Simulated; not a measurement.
# BH₂+ (triplet): inputs that go wrong at distance B1–H2 = 1.789 Å

2 inputs are run for BH₂+ (triplet) as typed; the log has to tell whether the result can be used and what must change.

Method: the settings change from run to run; program: unnamed code, Gaussian basis.

12 further runs of the same task are left out: 9 that didn't finish, 3 set aside as unsound or not needed.

### Step 1. What is computed

The geometry derives from a PBE0/def2-TZVP stationary point (not a proven minimum). One bond is set to the value named and the two fragments are kept rigid.

3 atoms, charge 1, spin multiplicity 3.

Atoms are counted from 1 here; the program's logs count them from 0.

Bond lengths: B1–H3 1.291 Å.

### Step 2. Input 1

Input file in.yaml:

```yaml
crystal:
  periodic: [false, false, false]
  atoms:
    - {symbol: B, position_ang: [0.000000, -0.021546, -0.202054]}
    - {symbol: H, position_ang: [0.000000, 0.963196, 1.291534]}
    - {symbol: H, position_ang: [0.000000, -0.732102, 0.875668]}
basis:
  gaussian: {orbitals: x2c-TZVPPall, point_charges: [{charge: -0.50, position_ang: [4.649, -0.928, -0.163]}]}
total_charge: 1
magnetization: {spin_polarized: false, initial_magnetization: 2}
hamiltonian: {xc: {name: PBE0}}
correlation: {method: full_ci, electrons: outside_noble_gas}
accuracy: high
scf: {omitted_lower_state_checks: [cluster_reference]}
```

The run is started by

```bash
$ dft run in.yaml --threads 1 --pin off --events-out ev --progress --plain --max-ram 2393MiB
```

Output:

```text
Error: YAML parse error: error: line 12 column 23: unknown variant `full_ci`, expected one of mp2, rpa, ccsd, ccsd_t, bccd, bccd_t, ccsdt, ccsdt_q, ccsdt_q_b, ccsdtq, fci, sc_nevpt2, fic_nevpt4_sd, fic_mrcisd_q, fic_mrcisd_q_relaxed
  --> <input>:12:23
   |
10 | magnetization: {spin_polarized: false, initial_magnetization: 2}
11 | hamiltonian: {xc: {name: PBE0}}
12 | correlation: {method: full_ci, electrons: outside_noble_gas}
   |                       ^ unknown variant `full_ci`, expected one of mp2, rpa, ccsd, ccsd_t, bccd, bccd_t, ccsdt, ccsdt_q, ccsdt_q_b, ccsdtq, fci, sc_nevpt2, fic_nevpt4_sd, fic_mrcisd_q, fic_mrcisd_q_relaxed
13 | accuracy: high
14 | scf: {omitted_lower_state_checks: [cluster_reference]}
   |
```

Run time: 0.03 s. Hardware: 1 thread of Intel Xeon Platinum 8259CL at 2.50GHz, shared host.

What is wrong: The run was refused. The method's name isn't one that the program knows. To mend it, name one from the list in the message.

### Step 3. Input 2

Input file in.yaml:

```yaml
crystal:
  periodic: [false, false, false]
  atoms:
    - {symbol: B, position_ang: [0.000000, -0.021546, -0.202054]}
    - {symbol: H, position_ang: [0.000000, 0.963196, 1.291534]}
    - {symbol: H, position_ang: [0.000000, -0.732102, 0.875668]}
basis:
  gaussian: {orbitals: def2-SVP}
total_charge: 1
magnetization: {spin_polarized: false, initial_magnetization: 2}
correlation: {method: sc_nevpt2, electrons: all, active_space: {window: {electrons: 8, orbitals: 2}}}
scf: {lower_state_search: off}
```

Same command.

Output:

```text
Functional definition: HF
  name "HF"
  cite "Fock, Z. Phys. 61, 126 (1930) doi:10.1007/BF01340294"
  parent pbe
  exchange = exact_x
  correlation = 0
these checks for a lower state are left out or cut short: stability, starts, cluster_reference, orbital_swaps, neighbouring_geometries, increment
253 factors; integrals over basis functions are off by at most 1.5e-3 eV
mean field evaluation 1: about -687.2869 eV, gradient 6.1e0 eV
mean field evaluation 2: about -687.2882 eV, gradient 6.1e0 eV
mean field evaluation 4: about -688.0669 eV, gradient 1.2e0 eV
mean field evaluation 8: about -688.1138 eV, gradient 5.6e-3 eV
mean field -688.11378115 eV, -25.2877150369 hartree, gradient 8.7e-7 eV, S^2 2.000000; 0 other end points of the search recorded, 0 dependent functions left out
reference -688.11378115 eV, -25.2877150369 hartree; 4, 2 occupied and 20, 22 virtual orbitals, 253 factors
Error: 8 electrons in 2 orbitals form no window around the highest filled level of the reference
```

Run time: 0.12 s. Hardware: 1 thread of Intel Xeon Platinum 8259CL at 2.50GHz, shared host.

Diagnosis: The run stopped with an error. The active window can't be built from these electrons and orbitals. Fix: choose counts that fit the spin, the electrons and the basis.

### Step 4. How the runs ended

| input | level | ended | cause | time |
| --- | --- | --- | --- | --- |
| 1 | 'full_ci'/x2c-TZVPPall | refused | the method's name isn't one that the program knows | 0.03 s |
| 2 | NEVPT2(8,2)/def2-SVP | stopped by an error | the active window can't be built from these electrons and orbitals | 0.12 s |

1 refused, 1 stopped by an error.
